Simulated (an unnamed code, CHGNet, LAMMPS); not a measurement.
## How well does each level of theory give the lattice constant a of rutile GeO2?

Reference value: 4.397 Å (measured, temperature not stated, no zero-point or thermal correction; as tabulated in Saito and Ono (2011), arXiv:1008.4998).

```json
[
 {"level (code)": "ionic model lewis1985b (shell model, LAMMPS)", "value (Å)": "4.236"},
 {"level (code)": "CHGNet 0.3.0", "value (Å)": "4.485"},
 {"level (code)": "LDA (unnamed code)", "value (Å)": "…"},
 {"level (code)": "PBE (unnamed code)", "value (Å)": "4.487"},
 {"level (code)": "PBE-D4 (unnamed code)", "value (Å)": "4.448"},
 {"level (code)": "r²SCAN+rVV10 (unnamed code)", "value (Å)": "4.398"},
 {"level (code)": "HSE06 (unnamed code)", "value (Å)": "…"}
]
```

**Question.** Complete the blanks.

**Answer.** 
- LDA (unnamed code), value (Å): 4.379
- HSE06 (unnamed code), value (Å): 4.408

Differences against the reference: ionic model lewis1985b -3.66 %, CHGNet 0.3.0 +2.00 %, LDA -0.41 %, PBE +2.05 %, PBE-D4 +1.16 %, r²SCAN+rVV10 +0.02 %, HSE06 +0.25 %.

Leaving aside ionic model lewis1985b (such potentials are often fitted to it): The reference's temperature isn't stated, so close values are not ranked against it. Off by more than 1.25 %, or 1.75 % on the side where a correction would as a rule narrow the miss (bounds picked here): PBE (+2.05 %), CHGNet 0.3.0 (+2.00 %).

The measured value isn't corrected to a static lattice, so vibrations enter the comparison.  Cutoffs and k meshes differ between the levels. The unnamed code's density-functional and Hartree–Fock values are scalar-relativistic unless marked +SOC, with PAW data made under PBE.

Empirical potentials (ionic model lewis1985b) are fitted to chosen data: where that held the value shown, agreement is built in, and what lay outside the fit can be far off. Machine-learned potentials (CHGNet 0.3.0) are trained on DFT data: a solid inside that data is no test of them.

Differences are worked out from the printed values.
